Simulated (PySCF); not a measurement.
# M06-2X/3-21G run of C2H3N (acetonitrile)

Aim: the vertical singlet–triplet gap of C2H3N (acetonitrile) at M06-2X/3-21G, from 2 runs. The job is set up through a Python script.

The results are computed with PySCF 2.14.0.

3 further runs of the same task are left out: 2 that didn't finish, 1 set aside as unsound or not needed.

**Measured values to compare with.**

NIST CCCBDB quotes, for the gas: dipole moment 3.92 D.

The runs below are set against these values where they give the same quantity.

**1. The structure to begin with**

The species is C2H3N (6 atoms), meant as a singlet with charge 0. As SMILES, `CC#N`. The coordinates come from a PBE0-D4/def2-TZVP relaxation.

Bond lengths: C1–C2 1.449 Å, C2–N3 1.149 Å, C1–H4 1.091 Å, C1–H5 1.091 Å, C1–H6 1.091 Å. Angles: C1–C2–N3 180.0°, C2–C1–H4 110.1°, C2–C1–H5 110.1°, C2–C1–H6 110.1°, H4–C1–H5 108.8°, H4–C1–H6 108.8°, H5–C1–H6 108.8°.

**2. The energy at M06-2X/3-21G**

Input file run.py:

```python
from pyscf import gto, dft

mol = gto.Mole()
mol.atom = [
    ('C', (-0.280940, 0.335300, -0.214270)),
    ('C', (0.554920, -0.662210, 0.423280)),
    ('N', (1.217610, -1.453160, 0.928690)),
    ('H', (0.116120, 0.582760, -1.199830)),
    ('H', (-1.297020, -0.044950, -0.329220)),
    ('H', (-0.310690, 1.242250, 0.391350)),
]
mol.basis = '3-21g'
mol.charge = 0
mol.spin = 0
mol.max_memory = 1860
mol.verbose = 4
mol.build()

mf = dft.RKS(mol, xc='m06-2x')
mf.conv_tol = 1e-10
mf.grids.level = 4
mf.kernel()
if not mf.converged:
    mf = mf.newton().run(mf.mo_coeff, mf.mo_occ)

energy = mf.e_tot
print('E(%s) = %.9f' % ('M06-2X', energy))
```

The run is started by

```bash
$ OMP_NUM_THREADS=1 python run.py
```

Standard output:

```text
PySCF version 2.14.0

[INPUT] num. atoms = 6
[INPUT] num. electrons = 22
[INPUT] charge = 0
[INPUT] spin (= nelec alpha-beta = 2S) = 0
[INPUT] symmetry False subgroup None
[INPUT] Mole.unit = angstrom
[INPUT] Symbol           X                Y                Z      unit          X                Y                Z       unit  Magmom
[INPUT]  1 C     -0.280940000000   0.335300000000  -0.214270000000 AA   -0.530899657435   0.633625169567  -0.404911616711 Bohr   0.0
[INPUT]  2 C      0.554920000000  -0.662210000000   0.423280000000 AA    1.048646821044  -1.251395536948   0.799883274006 Bohr   0.0
[INPUT]  3 N      1.217610000000  -1.453160000000   0.928690000000 AA    2.300949426532  -2.746074415173   1.754969754622 Bohr   0.0
[INPUT]  4 H      0.116120000000   0.582760000000  -1.199830000000 AA    0.219434997584   1.101256796352  -2.267350096037 Bohr   0.0
[INPUT]  5 H     -1.297020000000  -0.044950000000  -0.329220000000 AA   -2.451012578083  -0.084943189299  -0.622135634729 Bohr   0.0
[INPUT]  6 H     -0.310690000000   1.242250000000   0.391350000000 AA   -0.587119009641   2.347512278241   0.739544318849 Bohr   0.0

nuclear repulsion = 58.755196782608
number of shells = 21
number of NR pGTOs = 54
number of NR cGTOs = 33
basis = 3-21g
ecp = {}

******** <class 'pyscf.dft.rks.RKS'> ********
method = RKS
initial guess = minao
damping factor = 0
level_shift factor = 0
DIIS = <class 'pyscf.scf.diis.CDIIS'>
diis_start_cycle = 1
diis_space = 8
diis_damp = 0
SCF conv_tol = 1e-10
SCF conv_tol_grad = None
SCF max_cycles = 50
direct_scf = True
direct_scf_tol = 1e-13
XC library pyscf.dft.libxc version 7.0.0
    S. Lehtola, C. Steigemann, M. J.T. Oliveira, and M. A.L. Marques.,  SoftwareX 7, 1–5 (2018)
XC functionals = m06-2x
    Y. Zhao and D. G. Truhlar.,  Theor. Chem. Acc. 120, 215 (2008)
    Y. Zhao and D. G. Truhlar.,  Theor. Chem. Acc. 120, 215 (2008)
radial grids:
    Treutler-Ahlrichs [JCP 102, 346 (1995); DOI:10.1063/1.469408] (M4) radial grids

becke partition: Becke, JCP 88, 2547 (1988); DOI:10.1063/1.454033
pruning grids: <function nwchem_prune>
grids dens level: 4
symmetrized grids: False
atomic radii adjust function: <function treutler_atomic_radii_adjust>
small_rho_cutoff = 0
Set gradient conv threshold to 1e-05
Initial guess from minao.
tot grids = 132216
init E= -132.216589530399
  HOMO = -0.367118143021769  LUMO = 0.0234558492601597  gap/eV = 10.62806
cycle= 1 E= -131.910190138654  delta_E= 0.306  |g|= 0.415  |ddm|= 2.47
  HOMO = -0.318021332710272  LUMO = 0.107709722119046  gap/eV = 11.58473
cycle= 2 E= -131.831399085957  delta_E= 0.0788  |g|= 0.78  |ddm|= 0.993
  HOMO = -0.388696002124642  LUMO = 0.100848728429108  gap/eV = 13.32119
cycle= 3 E= -131.95972887184  delta_E= -0.128  |g|= 0.034  |ddm|= 0.633
  HOMO = -0.396275073524924  LUMO = 0.0996802324231146  gap/eV = 13.49563
cycle= 4 E= -131.960022390677  delta_E= -0.000294  |g|= 0.00991  |ddm|= 0.0721
  HOMO = -0.395157620257496  LUMO = 0.100798567404039  gap/eV = 13.49566
cycle= 5 E= -131.960046583525  delta_E= -2.42e-05  |g|= 0.00296  |ddm|= 0.015
  HOMO = -0.395132739243908  LUMO = 0.100675262999307  gap/eV = 13.49162
cycle= 6 E= -131.960048872891  delta_E= -2.29e-06  |g|= 0.0006  |ddm|= 0.00375
  HOMO = -0.39527231518644  LUMO = 0.100549884921244  gap/eV = 13.49201
cycle= 7 E= -131.960048958168  delta_E= -8.53e-08  |g|= 0.000158  |ddm|= 0.00082
  HOMO = -0.395247149549228  LUMO = 0.100571845871955  gap/eV = 13.49192
cycle= 8 E= -131.96004896427  delta_E= -6.1e-09  |g|= 7.85e-06  |ddm|= 0.000271
  HOMO = -0.395247195890763  LUMO = 0.100572298650132  gap/eV = 13.49194
cycle= 9 E= -131.960048964294  delta_E= -2.43e-11  |g|= 6.25e-07  |ddm|= 3.15e-05
  HOMO = -0.395247194308986  LUMO = 0.100572251848401  gap/eV = 13.49193
Extra cycle  E= -131.960048964293  delta_E= 7.39e-13  |g|= 7.96e-07  |ddm|= 2.81e-06
converged SCF energy = -131.960048964293
E(M06-2X) = -131.960048964
```

Run time: 4.8 s. Hardware: 1 thread of Intel Xeon Platinum 8488C (Sapphire Rapids), shared host; peak memory 0.23 GiB.

**3. The triplet, same level**

Input file job.py:

```python
from pyscf import gto, dft

system = gto.Mole()
system.atom = '''
C     -0.530900     0.633625    -0.404912
C      1.048647    -1.251396     0.799883
N      2.300949    -2.746074     1.754970
H      0.219435     1.101257    -2.267350
H     -2.451013    -0.084943    -0.622136
H     -0.587119     2.347512     0.739544
'''
system.basis = '3-21g'
system.unit = 'bohr'
system.charge = 0
system.spin = 2
system.max_memory = 1860
system.verbose = 3
system.build()

mf = dft.UKS(system, xc='m06-2x')
mf.conv_tol = 1e-10
mf.grids.level = 4
mf.kernel()
if not mf.converged:
    mf = mf.newton().run(mf.mo_coeff, mf.mo_occ)

e_tot = mf.e_tot
print('Final energy', e_tot)
```

The run is started by

```bash
$ OMP_NUM_THREADS=1 python job.py
```

Standard output:

```text
WARN: HOMO 0.0234559474609861 >= LUMO -0.367118316403843

WARN: HOMO -0.0796955558239021 >= LUMO -0.194341845681493

WARN: HOMO -0.0965137932104341 >= LUMO -0.195895489507112

WARN: HOMO -0.105095278709108 >= LUMO -0.183346660220389

WARN: HOMO -0.108286338090077 >= LUMO -0.176273338681306

WARN: HOMO -0.108733473730228 >= LUMO -0.176138040606491

WARN: HOMO -0.111423074099791 >= LUMO -0.176733701206825

WARN: HOMO -0.115511312083051 >= LUMO -0.172306319474671

WARN: HOMO -0.104586237545214 >= LUMO -0.181385221089244

WARN: HOMO -0.102738897058316 >= LUMO -0.183166701740812

WARN: HOMO -0.105301819003595 >= LUMO -0.180900925500597

WARN: HOMO -0.104757617956283 >= LUMO -0.181363593580667

WARN: HOMO -0.104857828132666 >= LUMO -0.181291074386297

WARN: HOMO -0.104857867083768 >= LUMO -0.181287779519171

WARN: HOMO -0.10486958602913 >= LUMO -0.181277713709652

WARN: HOMO -0.104870977854307 >= LUMO -0.181276278848987

WARN: HOMO -0.104869620621619 >= LUMO -0.181254893240077

WARN: HOMO -0.104873883544274 >= LUMO -0.181250879404139

WARN: HOMO -0.104870520222458 >= LUMO -0.181268085973247

WARN: HOMO -0.10487239899435 >= LUMO -0.181260544504936

WARN: HOMO -0.104872386614493 >= LUMO -0.181267064301889

WARN: HOMO -0.104872254004607 >= LUMO -0.181267743615803

WARN: HOMO -0.10487201867457 >= LUMO -0.181267371996939

WARN: HOMO -0.104872027311879 >= LUMO -0.181268125418836

WARN: HOMO -0.104872015636376 >= LUMO -0.181268026855616

WARN: HOMO -0.104872015013387 >= LUMO -0.181268017224822

WARN: HOMO -0.104872046952134 >= LUMO -0.181268022133124

WARN: HOMO -0.104872031512312 >= LUMO -0.181267995031153

WARN: HOMO -0.104872027896863 >= LUMO -0.18126799369821

WARN: HOMO -0.104872033343048 >= LUMO -0.181268001495807

WARN: HOMO -0.10487203823255 >= LUMO -0.181268010474624

WARN: HOMO -0.104872027812683 >= LUMO -0.181268020721058

WARN: HOMO -0.104872040755929 >= LUMO -0.181268014425905

WARN: HOMO -0.104872041737035 >= LUMO -0.181268005935119

WARN: HOMO -0.104872045323245 >= LUMO -0.181268016137283

WARN: HOMO -0.104872030942445 >= LUMO -0.181268021088813

converged SCF energy = -131.662231959761  <S^2> = 2.0048927  2S+1 = 3.00326
Final energy -131.66223195976133
```

It took 36 s on 1 thread of Intel Xeon Platinum 8488C (Sapphire Rapids), shared host; peak memory 0.26 GiB.

**4. What came out**

At M06-2X/3-21G:

| quantity | value |
| --- | --- |
| singlet: total energy | -131.96005 Eh |
| singlet: dipole moment | 3.67 D |
| singlet: HOMO energy | -10.76 eV |
| singlet: LUMO energy | 2.74 eV |
| singlet: HOMO–LUMO gap | 13.49 eV |
| triplet: total energy | -131.66223 Eh |
| triplet: dipole moment | 3.02 D |
| triplet: HOMO energy (highest over α and β) | -2.85 eV |
| triplet: ⟨S²⟩ | 2.005 |
| vertical energy of the triplet above the singlet | 8.104 eV |

At this shape the triplet lies 8.10 eV (187 kcal/mol) above the singlet. Mulliken charges (singlet) run from -0.62 on C1 to +0.28 on C2. At M06-2X/3-21G: The measured dipole moment is 3.92 D (NIST CCCBDB); the computed value is 0.25 D (6 %) too low. Mulliken charges (triplet) run from -0.60 on C1 to +0.31 on C2; they depend strongly on the basis.
